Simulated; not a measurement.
# AlSiH3 (triplet): PBE, r2SCAN, PBE0, B3LYP, BHLYP, CAM-B3LYP over a scan of the distance Al1–H4 along a hydrogen transfer, cc-pVTZ

How well do these functionals follow the top wave-function level for AlSiH3 (triplet) over a scan of the distance Al1–H4 along a hydrogen transfer?

Computed with an electronic-structure code, Gaussian basis. Level: cc-pVTZ, all electrons in the functionals.

Plan: PBE, r2SCAN, PBE0, B3LYP, BHLYP, CAM-B3LYP, at 1.586 Å; 1.706 Å; 1.948 Å; 2.189 Å; 2.430 Å.

5 further runs of the same task are left out: 5 for a known fault of the program.

**1. What is computed**

The geometry derives from fragments relaxed apart (PBE0/def2-TZVP) and kept rigid, so it is no stationary point. A hydrogen atom is moved between rigid fragments.

5 atoms, charge 0, spin multiplicity 3.

Atoms are counted from 1 here; the program's logs count them from 0.

Bond lengths: Al1–H2 1.586 Å, Al1–H3 1.586 Å, Al1–H4 1.586 Å. Angles: H2–Al1–H3 120.0°, H2–Al1–H4 120.0°, H3–Al1–H4 120.0°.

No dispersion term is added. B3LYP takes the VWN-RPA correlation.

The geometry shown and the zero of energy belong to the point 1.586 Å. The yardstick, UCCSDT(Q), and other wave-function levels (R restricted, U unrestricted, valence and pair active spaces) come from earlier runs.

**2. PBE, 1.586 Å**

in.yaml reads:

```yaml
crystal:
  periodic: [false, false, false]
  atoms:
    - {symbol: Al, position_ang: [-1.871050, 0.000000, 0.000000]}
    - {symbol: H, position_ang: [-2.663973, 1.373384, 0.000000]}
    - {symbol: H, position_ang: [-2.663973, -1.373384, 0.000000]}
    - {symbol: H, position_ang: [-0.285202, 0.000000, 0.000000]}
    - {symbol: Si, position_ang: [1.998950, 0.000000, 0.000000]}
basis:
  gaussian: {orbitals: cc-pVTZ}
magnetization: {spin_polarized: true, initial_magnetization: 2}
hamiltonian: {xc: {name: PBE}}
output: {orbitals: {seedname: orbitals}}
```

On the command line:

```
> dft run in.yaml --threads 2 --pin off --events-out ev --progress --plain --max-ram 24576MiB --backend cuda --devices 0, --max-vram 18GiB
```

The log of the run (excerpt; [...] marks lines left out):

```text
Functional definition: PBE
  name "PBE"
  cite "Perdew, Burke & Ernzerhof, Phys. Rev. Lett. 77, 3865 (1996) doi:10.1103/PhysRevLett.77.3865"
  parent pbe
[...]
728 factors; their error is unknown
[...]
mean field -14511.68758828 eV, -533.2946824942 hartree, gradient 2.2e-5 eV, S^2 2.005118; 13 other end points of the search recorded, 0 dependent functions left out
reference -14511.68763321 eV, -533.2946841455 hartree; 16, 14 occupied and 94, 96 virtual orbitals, 728 factors
Total energy: -14511.68763321 eV, -533.2946841455 hartree
```

Run time: 14 s. Hardware: 1 × H100 (card shared with other runs) with 2 threads of AMD EPYC 7R13, shared host; peak host memory 0.76 GiB.

From the report: ⟨S²⟩ of the determinant 2.005 (pure triplet: 2.00).

**3. PBE, 1.706 Å**

in.yaml reads:

```yaml
crystal:
  periodic: [false, false, false]
  atoms:
    - {symbol: Al, position_ang: [-1.873135, 0.000000, 0.000000]}
    - {symbol: H, position_ang: [-2.666058, 1.373384, 0.000000]}
    - {symbol: H, position_ang: [-2.666058, -1.373384, 0.000000]}
    - {symbol: H, position_ang: [-0.167135, 0.000000, 0.000000]}
    - {symbol: Si, position_ang: [1.996865, 0.000000, 0.000000]}
basis:
  gaussian: {orbitals: cc-pVTZ}
magnetization: {spin_polarized: true, initial_magnetization: 2}
hamiltonian: {xc: {name: PBE}}
output: {orbitals: {seedname: orbitals}}
```

Launched as before.

The log of the run (excerpt; [...] marks lines left out):

```text
Functional definition: PBE
  name "PBE"
  cite "Perdew, Burke & Ernzerhof, Phys. Rev. Lett. 77, 3865 (1996) doi:10.1103/PhysRevLett.77.3865"
  parent pbe
[...]
728 factors; their error is unknown
[...]
mean field -14511.73729737 eV, -533.2965092696 hartree, gradient 2.2e-5 eV, S^2 2.005478; 12 other end points of the search recorded, 0 dependent functions left out
reference -14511.73734224 eV, -533.2965109185 hartree; 16, 14 occupied and 94, 96 virtual orbitals, 728 factors
Total energy: -14511.73734224 eV, -533.2965109185 hartree
```

Wall time 24 s (1 × H100 (card shared with other runs) with 2 threads of AMD EPYC 7R13, shared host); peak host memory 0.77 GiB.

From the report: ⟨S²⟩ of the determinant 2.005 (pure triplet: 2.00).

From 1.586 Å: -1.1 kcal/mol.

**4. PBE, 1.948 Å**

in.yaml reads:

```yaml
crystal:
  periodic: [false, false, false]
  atoms:
    - {symbol: Al, position_ang: [-1.877333, 0.000000, 0.000000]}
    - {symbol: H, position_ang: [-2.670257, 1.373384, 0.000000]}
    - {symbol: H, position_ang: [-2.670257, -1.373384, 0.000000]}
    - {symbol: H, position_ang: [0.070667, 0.000000, 0.000000]}
    - {symbol: Si, position_ang: [1.992667, 0.000000, 0.000000]}
basis:
  gaussian: {orbitals: cc-pVTZ}
magnetization: {spin_polarized: true, initial_magnetization: 2}
hamiltonian: {xc: {name: PBE}}
output: {orbitals: {seedname: orbitals}}
```

The command is unchanged.

The log of the run (excerpt; [...] marks lines left out):

```text
Functional definition: PBE
  name "PBE"
  cite "Perdew, Burke & Ernzerhof, Phys. Rev. Lett. 77, 3865 (1996) doi:10.1103/PhysRevLett.77.3865"
  parent pbe
[...]
728 factors; their error is unknown
[...]
mean field -14511.58540264 eV, -533.2909272413 hartree, gradient 2.7e-5 eV, S^2 2.006333; 11 other end points of the search recorded, 0 dependent functions left out
reference -14511.58544678 eV, -533.2909288632 hartree; 16, 14 occupied and 94, 96 virtual orbitals, 728 factors
Total energy: -14511.58544678 eV, -533.2909288632 hartree
```

It took 19 s on 1 × H100 (card shared with other runs) with 2 threads of AMD EPYC 7R13, shared host; peak host memory 0.77 GiB.

From the report: ⟨S²⟩ of the determinant 2.006 (pure triplet: 2.00).

From 1.586 Å: +2.4 kcal/mol.

**5. PBE, 2.189 Å**

in.yaml reads:

```yaml
crystal:
  periodic: [false, false, false]
  atoms:
    - {symbol: Al, position_ang: [-1.881515, 0.000000, 0.000000]}
    - {symbol: H, position_ang: [-2.674439, 1.373384, 0.000000]}
    - {symbol: H, position_ang: [-2.674439, -1.373384, 0.000000]}
    - {symbol: H, position_ang: [0.307485, 0.000000, 0.000000]}
    - {symbol: Si, position_ang: [1.988485, 0.000000, 0.000000]}
basis:
  gaussian: {orbitals: cc-pVTZ}
magnetization: {spin_polarized: true, initial_magnetization: 2}
hamiltonian: {xc: {name: PBE}}
output: {orbitals: {seedname: orbitals}}
```

Same command.

The log of the run (excerpt; [...] marks lines left out):

```text
Functional definition: PBE
  name "PBE"
  cite "Perdew, Burke & Ernzerhof, Phys. Rev. Lett. 77, 3865 (1996) doi:10.1103/PhysRevLett.77.3865"
  parent pbe
[...]
728 factors; their error is unknown
[...]
mean field -14511.27966591 eV, -533.2796916236 hartree, gradient 3.1e-6 eV, S^2 2.007386; 14 other end points of the search recorded, 0 dependent functions left out
reference -14511.27970959 eV, -533.2796932290 hartree; 16, 14 occupied and 94, 96 virtual orbitals, 728 factors
Total energy: -14511.27970959 eV, -533.2796932290 hartree
```

Run time: 15 s. Hardware: 1 × H100 (card shared with other runs) with 2 threads of AMD EPYC 7R13, shared host; peak host memory 0.77 GiB.

From the report: ⟨S²⟩ of the determinant 2.007 (pure triplet: 2.00).

From 1.586 Å: +9.4 kcal/mol.

**6. PBE, 2.430 Å**

in.yaml reads:

```yaml
crystal:
  periodic: [false, false, false]
  atoms:
    - {symbol: Al, position_ang: [-1.885697, 0.000000, 0.000000]}
    - {symbol: H, position_ang: [-2.678620, 1.373384, 0.000000]}
    - {symbol: H, position_ang: [-2.678620, -1.373384, 0.000000]}
    - {symbol: H, position_ang: [0.544303, 0.000000, 0.000000]}
    - {symbol: Si, position_ang: [1.984303, 0.000000, 0.000000]}
basis:
  gaussian: {orbitals: cc-pVTZ}
magnetization: {spin_polarized: true, initial_magnetization: 2}
hamiltonian: {xc: {name: PBE}}
output: {orbitals: {seedname: orbitals}}
```

Launched as before.

The log of the run (excerpt; [...] marks lines left out):

```text
Functional definition: PBE
  name "PBE"
  cite "Perdew, Burke & Ernzerhof, Phys. Rev. Lett. 77, 3865 (1996) doi:10.1103/PhysRevLett.77.3865"
  parent pbe
[...]
728 factors; their error is unknown
[...]
mean field -14510.75683322 eV, -533.2604778766 hartree, gradient 1.2e-6 eV, S^2 2.017650; 19 other end points of the search recorded, 0 dependent functions left out
reference -14510.75687804 eV, -533.2604795238 hartree; 16, 14 occupied and 94, 96 virtual orbitals, 728 factors
Total energy: -14510.75687804 eV, -533.2604795238 hartree
```

It took 13 s on 1 × H100 (card shared with other runs) with 2 threads of AMD EPYC 7R13, shared host; peak host memory 0.77 GiB.

From the report: ⟨S²⟩ of the determinant 2.018 (pure triplet: 2.00).

From 1.586 Å: +21.5 kcal/mol.

**7. r2SCAN, 1.586 Å**

in.yaml reads:

```yaml
crystal:
  periodic: [false, false, false]
  atoms:
    - {symbol: Al, position_ang: [-1.871050, 0.000000, 0.000000]}
    - {symbol: H, position_ang: [-2.663973, 1.373384, 0.000000]}
    - {symbol: H, position_ang: [-2.663973, -1.373384, 0.000000]}
    - {symbol: H, position_ang: [-0.285202, 0.000000, 0.000000]}
    - {symbol: Si, position_ang: [1.998950, 0.000000, 0.000000]}
basis:
  gaussian: {orbitals: cc-pVTZ}
magnetization: {spin_polarized: true, initial_magnetization: 2}
hamiltonian: {xc: {name: r2SCAN}}
output: {forces: true}
```

The command is unchanged.

The log of the run:

```text
Functional definition: r2SCAN
  name "r2SCAN"
  cite "Furness, Kaplan, Ning, Perdew & Sun, J. Phys. Chem. Lett. 11, 8208 (2020) doi:10.1021/acs.jpclett.0c02405"
  cite "Furness, Kaplan, Ning, Perdew & Sun, J. Phys. Chem. Lett. 11, 9248 (2020) doi:10.1021/acs.jpclett.0c03077"
  parent r2scan
  parameter k0 = 0.174
  parameter k1 = 0.065
  parameter a1 = 4.9479
  exchange = r2scan_x(k0 = k0, k1 = k1, a1 = a1)
  correlation = r2scan_c
728 factors; their error is unknown
mean field evaluation 1: about -14517.3123 eV, gradient 9.4e0 eV
mean field evaluation 2: about -14517.7626 eV, gradient 5.6e0 eV
mean field evaluation 4: about -14518.1479 eV, gradient 4.7e-1 eV
mean field evaluation 8: about -14518.1223 eV, gradient 1.0e-1 eV
mean field evaluation 16: about -14518.1224 eV, gradient 2.1e-5 eV
mean field evaluation 32: about -14516.1843 eV, gradient 4.4e0 eV
mean field evaluation 64: about -14517.4182 eV, gradient 3.3e-1 eV
mean field evaluation 96: about -14517.9951 eV, gradient 1.0e0 eV
mean field -14518.12236210 eV, -533.5311560704 hartree, gradient 3.3e-5 eV, S^2 2.011182; 14 other end points of the search recorded, 0 dependent functions left out
the calculation of the forces begins
reference -14518.12237897 eV, -533.5311566904 hartree; 16, 14 occupied and 94, 96 virtual orbitals, 728 factors
Total energy: -14518.12237897 eV, -533.5311566904 hartree
Atom 0 at    -1.871050     0.000000     0.000000 Å, force    -0.467104    -0.000000     0.000000 eV/Å
Atom 1 at    -2.663973     1.373384     0.000000 Å, force     0.145155    -0.001068    -0.000000 eV/Å
Atom 2 at    -2.663973    -1.373384     0.000000 Å, force     0.145155     0.001068    -0.000000 eV/Å
Atom 3 at    -0.285202     0.000000     0.000000 Å, force     0.847622    -0.000000     0.000000 eV/Å
Atom 4 at     1.998950     0.000000     0.000000 Å, force    -0.670827     0.000000    -0.000000 eV/Å
Dipole moment:    -0.356859    -0.000000    -0.000000 e Å
```

It took 18 s on 1 × H100 (card shared with other runs) with 2 threads of AMD EPYC 7R13, shared host; peak host memory 0.8 GiB.

From the report: ⟨S²⟩ of the determinant 2.011 (pure triplet: 2.00).

**8. r2SCAN, 1.706 Å**

in.yaml reads:

```yaml
crystal:
  periodic: [false, false, false]
  atoms:
    - {symbol: Al, position_ang: [-1.873135, 0.000000, 0.000000]}
    - {symbol: H, position_ang: [-2.666058, 1.373384, 0.000000]}
    - {symbol: H, position_ang: [-2.666058, -1.373384, 0.000000]}
    - {symbol: H, position_ang: [-0.167135, 0.000000, 0.000000]}
    - {symbol: Si, position_ang: [1.996865, 0.000000, 0.000000]}
basis:
  gaussian: {orbitals: cc-pVTZ}
magnetization: {spin_polarized: true, initial_magnetization: 2}
hamiltonian: {xc: {name: r2SCAN}}
output: {forces: true}
```

Launched as before.

The log of the run:

```text
Functional definition: r2SCAN
  name "r2SCAN"
  cite "Furness, Kaplan, Ning, Perdew & Sun, J. Phys. Chem. Lett. 11, 8208 (2020) doi:10.1021/acs.jpclett.0c02405"
  cite "Furness, Kaplan, Ning, Perdew & Sun, J. Phys. Chem. Lett. 11, 9248 (2020) doi:10.1021/acs.jpclett.0c03077"
  parent r2scan
  parameter k0 = 0.174
  parameter k1 = 0.065
  parameter a1 = 4.9479
  exchange = r2scan_x(k0 = k0, k1 = k1, a1 = a1)
  correlation = r2scan_c
728 factors; their error is unknown
mean field evaluation 1: about -14517.4181 eV, gradient 9.3e0 eV
mean field evaluation 2: about -14517.9057 eV, gradient 5.0e0 eV
mean field evaluation 4: about -14518.1763 eV, gradient 5.9e-1 eV
mean field evaluation 8: about -14518.1525 eV, gradient 1.0e-1 eV
mean field evaluation 16: about -14518.1526 eV, gradient 7.5e-5 eV
mean field evaluation 32: about -14515.7392 eV, gradient 1.6e-3 eV
mean field evaluation 64: about -14517.3620 eV, gradient 3.3e-1 eV
mean field evaluation 96: about -14517.3609 eV, gradient 4.3e-2 eV
mean field -14518.15256420 eV, -533.5322659769 hartree, gradient 2.8e-5 eV, S^2 2.011955; 12 other end points of the search recorded, 0 dependent functions left out
the calculation of the forces begins
reference -14518.15258111 eV, -533.5322665987 hartree; 16, 14 occupied and 94, 96 virtual orbitals, 728 factors
Total energy: -14518.15258111 eV, -533.5322665987 hartree
Atom 0 at    -1.873135     0.000000     0.000000 Å, force     0.630933    -0.000000     0.000000 eV/Å
Atom 1 at    -2.666058     1.373384     0.000000 Å, force     0.195402    -0.001179    -0.000000 eV/Å
Atom 2 at    -2.666058    -1.373384     0.000000 Å, force     0.195402     0.001179    -0.000000 eV/Å
Atom 3 at    -0.167135     0.000000     0.000000 Å, force    -0.244843     0.000000    -0.000000 eV/Å
Atom 4 at     1.996865     0.000000     0.000000 Å, force    -0.776895     0.000000     0.000000 eV/Å
Dipole moment:    -0.469782    -0.000000    -0.000000 e Å
```

Run time: 13 s. Hardware: 1 × H100 (card shared with other runs) with 2 threads of AMD EPYC 7R13, shared host; peak host memory 0.81 GiB.

From the report: ⟨S²⟩ of the determinant 2.012 (pure triplet: 2.00).

From 1.586 Å: -0.7 kcal/mol.

**9. r2SCAN, 1.948 Å**

in.yaml reads:

```yaml
crystal:
  periodic: [false, false, false]
  atoms:
    - {symbol: Al, position_ang: [-1.877333, 0.000000, 0.000000]}
    - {symbol: H, position_ang: [-2.670257, 1.373384, 0.000000]}
    - {symbol: H, position_ang: [-2.670257, -1.373384, 0.000000]}
    - {symbol: H, position_ang: [0.070667, 0.000000, 0.000000]}
    - {symbol: Si, position_ang: [1.992667, 0.000000, 0.000000]}
basis:
  gaussian: {orbitals: cc-pVTZ}
magnetization: {spin_polarized: true, initial_magnetization: 2}
hamiltonian: {xc: {name: r2SCAN}}
```

Same command.

The log of the run (excerpt; [...] marks lines left out):

```text
Functional definition: r2SCAN
  name "r2SCAN"
  cite "Furness, Kaplan, Ning, Perdew & Sun, J. Phys. Chem. Lett. 11, 8208 (2020) doi:10.1021/acs.jpclett.0c02405"
  cite "Furness, Kaplan, Ning, Perdew & Sun, J. Phys. Chem. Lett. 11, 9248 (2020) doi:10.1021/acs.jpclett.0c03077"
  parent r2scan
[...]
728 factors; their error is unknown
[...]
mean field -14517.95562285 eV, -533.5250285159 hartree, gradient 2.7e-5 eV, S^2 2.013194; 13 other end points of the search recorded, 0 dependent functions left out
reference -14517.95563991 eV, -533.5250291431 hartree; 16, 14 occupied and 94, 96 virtual orbitals, 728 factors
Total energy: -14517.95563991 eV, -533.5250291431 hartree
```

Wall time 21 s (1 × H100 (card shared with other runs) with 2 threads of AMD EPYC 7R13, shared host); peak host memory 0.81 GiB.

From the report: ⟨S²⟩ of the determinant 2.013 (pure triplet: 2.00).

From 1.586 Å: +3.8 kcal/mol.

**10. r2SCAN, 2.189 Å**

in.yaml reads:

```yaml
crystal:
  periodic: [false, false, false]
  atoms:
    - {symbol: Al, position_ang: [-1.881515, 0.000000, 0.000000]}
    - {symbol: H, position_ang: [-2.674439, 1.373384, 0.000000]}
    - {symbol: H, position_ang: [-2.674439, -1.373384, 0.000000]}
    - {symbol: H, position_ang: [0.307485, 0.000000, 0.000000]}
    - {symbol: Si, position_ang: [1.988485, 0.000000, 0.000000]}
basis:
  gaussian: {orbitals: cc-pVTZ}
magnetization: {spin_polarized: true, initial_magnetization: 2}
hamiltonian: {xc: {name: r2SCAN}}
output: {forces: true}
```

Launched as before.

The log of the run:

```text
Functional definition: r2SCAN
  name "r2SCAN"
  cite "Furness, Kaplan, Ning, Perdew & Sun, J. Phys. Chem. Lett. 11, 8208 (2020) doi:10.1021/acs.jpclett.0c02405"
  cite "Furness, Kaplan, Ning, Perdew & Sun, J. Phys. Chem. Lett. 11, 9248 (2020) doi:10.1021/acs.jpclett.0c03077"
  parent r2scan
  parameter k0 = 0.174
  parameter k1 = 0.065
  parameter a1 = 4.9479
  exchange = r2scan_x(k0 = k0, k1 = k1, a1 = a1)
  correlation = r2scan_c
728 factors; their error is unknown
mean field evaluation 1: about -14516.2456 eV, gradient 1.2e1 eV
mean field evaluation 2: about -14502.9534 eV, gradient 3.0e1 eV
mean field evaluation 4: about -14517.6017 eV, gradient 1.7e0 eV
mean field evaluation 8: about -14517.6040 eV, gradient 1.5e-1 eV
mean field evaluation 16: about -14517.6042 eV, gradient 6.8e-4 eV
mean field evaluation 32: about -14517.6042 eV, gradient 2.1e-8 eV
mean field evaluation 64: about -14517.0825 eV, gradient 8.3e-1 eV
mean field evaluation 96: about -14516.4309 eV, gradient 1.4e0 eV
mean field evaluation 128: about -14515.7510 eV, gradient 1.2e1 eV
mean field -14517.60421991 eV, -533.5121146961 hartree, gradient 7.6e-9 eV, S^2 2.014312; 15 other end points of the search recorded, 0 dependent functions left out
the calculation of the forces begins
reference -14517.60423705 eV, -533.5121153258 hartree; 16, 14 occupied and 94, 96 virtual orbitals, 728 factors
Total energy: -14517.60423705 eV, -533.5121153258 hartree
Atom 0 at    -1.881515     0.000000     0.000000 Å, force     1.399751    -0.000000     0.000000 eV/Å
Atom 1 at    -2.674439     1.373384     0.000000 Å, force     0.380491     0.055300    -0.000000 eV/Å
Atom 2 at    -2.674439    -1.373384     0.000000 Å, force     0.380491    -0.055300    -0.000000 eV/Å
Atom 3 at     0.307485     0.000000     0.000000 Å, force    -1.799426     0.000000    -0.000000 eV/Å
Atom 4 at     1.988485     0.000000     0.000000 Å, force    -0.361307    -0.000000     0.000000 eV/Å
Dipole moment:    -0.817129    -0.000000     0.000000 e Å
```

It took 15 s on 1 × H100 (card shared with other runs) with 2 threads of AMD EPYC 7R13, shared host; peak host memory 0.81 GiB.

From the report: ⟨S²⟩ of the determinant 2.014 (pure triplet: 2.00).

From 1.586 Å: +11.9 kcal/mol.

**11. r2SCAN, 2.430 Å**

in.yaml reads:

```yaml
crystal:
  periodic: [false, false, false]
  atoms:
    - {symbol: Al, position_ang: [-1.885697, 0.000000, 0.000000]}
    - {symbol: H, position_ang: [-2.678620, 1.373384, 0.000000]}
    - {symbol: H, position_ang: [-2.678620, -1.373384, 0.000000]}
    - {symbol: H, position_ang: [0.544303, 0.000000, 0.000000]}
    - {symbol: Si, position_ang: [1.984303, 0.000000, 0.000000]}
basis:
  gaussian: {orbitals: cc-pVTZ}
magnetization: {spin_polarized: true, initial_magnetization: 2}
hamiltonian: {xc: {name: r2SCAN}}
output: {forces: true}
```

Launched as before.

The log of the run:

```text
Functional definition: r2SCAN
  name "r2SCAN"
  cite "Furness, Kaplan, Ning, Perdew & Sun, J. Phys. Chem. Lett. 11, 8208 (2020) doi:10.1021/acs.jpclett.0c02405"
  cite "Furness, Kaplan, Ning, Perdew & Sun, J. Phys. Chem. Lett. 11, 9248 (2020) doi:10.1021/acs.jpclett.0c03077"
  parent r2scan
  parameter k0 = 0.174
  parameter k1 = 0.065
  parameter a1 = 4.9479
  exchange = r2scan_x(k0 = k0, k1 = k1, a1 = a1)
  correlation = r2scan_c
728 factors; their error is unknown
mean field evaluation 1: about -14514.6001 eV, gradient 1.4e1 eV
mean field evaluation 2: about -14492.6606 eV, gradient 3.7e1 eV
mean field evaluation 4: about -14511.9320 eV, gradient 1.9e1 eV
mean field evaluation 8: about -14515.3488 eV, gradient 9.9e0 eV
mean field evaluation 16: about -14517.0895 eV, gradient 2.0e-1 eV
mean field evaluation 32: about -14516.8034 eV, gradient 3.4e0 eV
mean field evaluation 64: about -14516.9420 eV, gradient 9.1e-1 eV
mean field evaluation 96: about -14516.7497 eV, gradient 3.8e0 eV
mean field evaluation 128: about -14517.0016 eV, gradient 6.9e-1 eV
mean field evaluation 160: about -14516.9555 eV, gradient 9.5e-1 eV
mean field evaluation 192: about -14517.0933 eV, gradient 7.8e-6 eV
mean field -14517.09334135 eV, -533.4933402554 hartree, gradient 7.8e-6 eV, S^2 2.076647; 9 other end points of the search recorded, 0 dependent functions left out
the calculation of the forces begins
reference -14517.09335869 eV, -533.4933408926 hartree; 16, 14 occupied and 94, 96 virtual orbitals, 728 factors
WARN: the results are in doubt because the forces break the atoms' symmetry
Total energy: -14517.09335869 eV, -533.4933408926 hartree
Atom 0 at    -1.885697     0.000000     0.000000 Å, force     0.430716    -0.404693    -0.000000 eV/Å
Atom 1 at    -2.678620     1.373384     0.000000 Å, force     0.083328     0.185209     0.000000 eV/Å
Atom 2 at    -2.678620    -1.373384     0.000000 Å, force    -0.098033    -0.117291     0.000000 eV/Å
Atom 3 at     0.544303     0.000000     0.000000 Å, force    -2.705796     0.694713    -0.000000 eV/Å
Atom 4 at     1.984303     0.000000     0.000000 Å, force     2.289785    -0.357938     0.000000 eV/Å
Dipole moment:    -0.358208     0.116550    -0.000000 e Å
In doubt: the forces break the atoms' symmetry
```

Wall time 20 s (1 × H100 (card shared with other runs) with 2 threads of AMD EPYC 7R13, shared host); peak host memory 0.8 GiB.

From the report: ⟨S²⟩ of the determinant 2.077 (pure triplet: 2.00). Mind the lines of doubt at the end of the log.

From 1.586 Å: +23.7 kcal/mol.

[end of part 1 of 3]
